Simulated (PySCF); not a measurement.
# CH4Si (SMILES [CH][SiH3]): U-wB97X-V/STO-6G

What is the vertical ionisation energy of CH4Si at U-wB97X-V/STO-6G? Input form: a Python script.

Program for the calculation: PySCF 2.14.0.

7 further runs of the same task are left out: 7 set aside as unsound or not needed.

## Step 1: The system as given

CH4Si: 6 atoms, total charge 0, spin state triplet. SMILES: `[CH][SiH3]`. Geometry: relaxed at GFN2-xTB.

Bond lengths: C1–Si2 1.808 Å, C1–H3 1.070 Å, Si2–H4 1.473 Å, Si2–H5 1.473 Å, Si2–H6 1.464 Å. Angles: C1–Si2–H4 110.4°, C1–Si2–H5 110.4°, C1–Si2–H6 109.0°, Si2–C1–H3 147.9°, H4–Si2–H5 108.7°, H4–Si2–H6 109.2°, H5–Si2–H6 109.2°.

## Step 2: The energy at U-wB97X-V/STO-6G

File mol.xyz:

```xyz
6
CH4Si
C      0.667310    -0.852170     0.734600
Si    -0.258900     0.404300    -0.178590
H      1.137890    -1.813490     0.730980
H     -1.544120    -0.143200    -0.644620
H      0.511450     0.860970    -1.347520
H     -0.513620     1.543590     0.705170
```

File calc.py:

```python
# [CH][SiH3]
from pyscf import gto, dft

mol = gto.M(
    atom='mol.xyz',
    charge=0,
    verbose=3,
    basis='sto-6g',
    spin=2,
    max_memory=1860,
)

myscf = dft.UKS(mol, xc='wb97x-v')
myscf.nlcgrids.level = 1
myscf.grids.level = 5
myscf.conv_tol = 1e-10
myscf.kernel()
if not myscf.converged:
    myscf = myscf.newton().run(myscf.mo_coeff, myscf.mo_occ)

energy = myscf.e_tot
print('Final energy', energy)
```

Run with:

```console
$ OMP_NUM_THREADS=1 python calc.py
```

Output:

```text
WARN: HOMO -0.0934279986541768 >= LUMO -0.114729416759174

converged SCF energy = -328.645253860158  <S^2> = 2.0091337  2S+1 = 3.006083
Final energy -328.64525386015765
```

Wall time 25 s (1 thread of Arm Neoverse V1, shared host); peak memory 0.2 GiB.

## Step 3: The doublet cation at the same level

File input.xyz:

```xyz
6

C      0.667310    -0.852170     0.734600
Si    -0.258900     0.404300    -0.178590
H      1.137890    -1.813490     0.730980
H     -1.544120    -0.143200    -0.644620
H      0.511450     0.860970    -1.347520
H     -0.513620     1.543590     0.705170
```

File job.py:

```python
from pyscf import gto, dft

molecule = gto.M(
    atom='input.xyz',
    basis='sto-6g',
    verbose=4,
    charge=1,
    max_memory=1860,
    spin=1,
)

ks = dft.UKS(molecule, xc='wb97x-v')
ks.conv_tol = 1e-10
ks.grids.level = 5
ks.nlcgrids.level = 1
ks.kernel()
if not ks.converged:
    ks = ks.newton().run(ks.mo_coeff, ks.mo_occ)

e_tot = ks.e_tot
print('E(%s) = %.9f' % ('WB97X-V', e_tot))
```

Run with:

```console
$ OMP_NUM_THREADS=1 python job.py
```

Output:

```text
PySCF version 2.14.0

[INPUT] num. atoms = 6
[INPUT] num. electrons = 23
[INPUT] charge = 1
[INPUT] spin (= nelec alpha-beta = 2S) = 1
[INPUT] symmetry False subgroup None
[INPUT] Mole.unit = angstrom
[INPUT] Symbol           X                Y                Z      unit          X                Y                Z       unit  Magmom
[INPUT]  1 C      0.667310000000  -0.852170000000   0.734600000000 AA    1.261033140184  -1.610367911571   1.388192811105 Bohr   0.0
[INPUT]  2 Si    -0.258900000000   0.404300000000  -0.178590000000 AA   -0.489250093650   0.764016272162  -0.337486188586 Bohr   0.0
[INPUT]  3 H      1.137890000000  -1.813490000000   0.730980000000 AA    2.150300459881  -3.426999429637   1.381352002535 Bohr   0.0
[INPUT]  4 H     -1.544120000000  -0.143200000000  -0.644620000000 AA   -2.917963903463  -0.270608781038  -1.218155254417 Bohr   0.0
[INPUT]  5 H      0.511450000000   0.860970000000  -1.347520000000 AA    0.966500426409   1.626997501467  -2.546443747374 Bohr   0.0
[INPUT]  6 H     -0.513620000000   1.543590000000   0.705170000000 AA   -0.970601132099   2.916962348617   1.332578171260 Bohr   0.0

nuclear repulsion = 49.9894615932639
number of shells = 12
number of NR pGTOs = 108
number of NR cGTOs = 18
basis = sto-6g
ecp = {}

******** <class 'pyscf.dft.uks.UKS'> ********
method = UKS
initial guess = minao
damping factor = 0
level_shift factor = 0
DIIS = <class 'pyscf.scf.diis.CDIIS'>
diis_start_cycle = 1
diis_space = 8
diis_damp = 0
SCF conv_tol = 1e-10
SCF conv_tol_grad = None
SCF max_cycles = 50
direct_scf = True
direct_scf_tol = 1e-13
number electrons alpha = 12  beta = 11
XC library pyscf.dft.libxc version 7.0.0
    S. Lehtola, C. Steigemann, M. J.T. Oliveira, and M. A.L. Marques.,  SoftwareX 7, 1–5 (2018)
XC functionals = wb97x-v
    N. Mardirossian and M. Head-Gordon.,  Phys. Chem. Chem. Phys. 16, 9904-9924 (2014)
radial grids:
    Treutler-Ahlrichs [JCP 102, 346 (1995); DOI:10.1063/1.469408] (M4) radial grids

becke partition: Becke, JCP 88, 2547 (1988); DOI:10.1063/1.454033
pruning grids: <function nwchem_prune>
grids dens level: 5
symmetrized grids: False
atomic radii adjust function: <function treutler_atomic_radii_adjust>
** Following is NLC and NLC Grids **
NLC functional = wb97x-v
radial grids:
    Treutler-Ahlrichs [JCP 102, 346 (1995); DOI:10.1063/1.469408] (M4) radial grids

becke partition: Becke, JCP 88, 2547 (1988); DOI:10.1063/1.454033
pruning grids: <function nwchem_prune>
grids dens level: 1
symmetrized grids: False
atomic radii adjust function: <function treutler_atomic_radii_adjust>
small_rho_cutoff = 0
Set gradient conv threshold to 1e-05
tot grids = 180696
tot grids = 21480
init E= -328.3242860793
[... the frontier-level lines of each cycle are left out ...]

cycle= 1 E= -328.314763155326  delta_E= 0.00952  |g|= 0.219  |ddm|= 1.89
cycle= 2 E= -328.35368291081  delta_E= -0.0389  |g|= 0.089  |ddm|= 0.544
cycle= 3 E= -328.361552029722  delta_E= -0.00787  |g|= 0.017  |ddm|= 0.17
cycle= 4 E= -328.361948219677  delta_E= -0.000396  |g|= 0.00449  |ddm|= 0.0415
cycle= 5 E= -328.361991667728  delta_E= -4.34e-05  |g|= 0.00161  |ddm|= 0.0128
cycle= 6 E= -328.362002324797  delta_E= -1.07e-05  |g|= 0.000738  |ddm|= 0.00684
cycle= 7 E= -328.362005600638  delta_E= -3.28e-06  |g|= 0.00036  |ddm|= 0.0043
cycle= 8 E= -328.362006537766  delta_E= -9.37e-07  |g|= 7.03e-05  |ddm|= 0.00331
cycle= 9 E= -328.362006564638  delta_E= -2.69e-08  |g|= 2.01e-05  |ddm|= 0.000501
cycle= 10 E= -328.362006566458  delta_E= -1.82e-09  |g|= 5.33e-06  |ddm|= 0.000112
cycle= 11 E= -328.36200656658  delta_E= -1.23e-10  |g|= 1.82e-06  |ddm|= 2.84e-05
cycle= 12 E= -328.362006566602  delta_E= -2.17e-11  |g|= 1.38e-06  |ddm|= 1.08e-05
Extra cycle  E= -328.362006566612  delta_E= -1.03e-11  |g|= 1.31e-06  |ddm|= 5.81e-06
converged SCF energy = -328.362006566612  <S^2> = 0.75399149  2S+1 = 2.0039875
E(WB97X-V) = -328.362006567
```

Wall time 32 s (1 thread of Arm Neoverse V1, shared host); peak memory 0.2 GiB.

## Step 4: Summary of results

Level: U-wB97X-V/STO-6G.

| quantity | value |
| --- | --- |
| triplet CH4Si: total energy | -328.64525 Eh |
| triplet CH4Si: dipole moment | 0.29 D |
| triplet CH4Si: HOMO energy (highest over α and β) | -6.67 eV |
| triplet CH4Si: LUMO energy (lowest over α and β) | 4.76 eV |
| triplet CH4Si: ⟨S²⟩ | 2.009 |
| doublet cation: total energy | -328.36201 Eh |
| doublet cation: HOMO energy (highest over α and β) | -16.78 eV |
| doublet cation: LUMO energy (lowest over α and β) | -8.46 eV |
| doublet cation: ⟨S²⟩ | 0.754 |
| vertical ionisation energy (to the doublet cation) | 7.708 eV |

In words: Removing an electron at fixed nuclei costs 7.71 eV (178 kcal/mol). In a minimal basis such a difference can be off by several eV, whatever the method. Mulliken charges (triplet CH4Si) run from -0.27 on C1 to +0.62 on Si2. Mulliken charges (doublet cation) run from -0.03 on H6 to +0.67 on Si2.
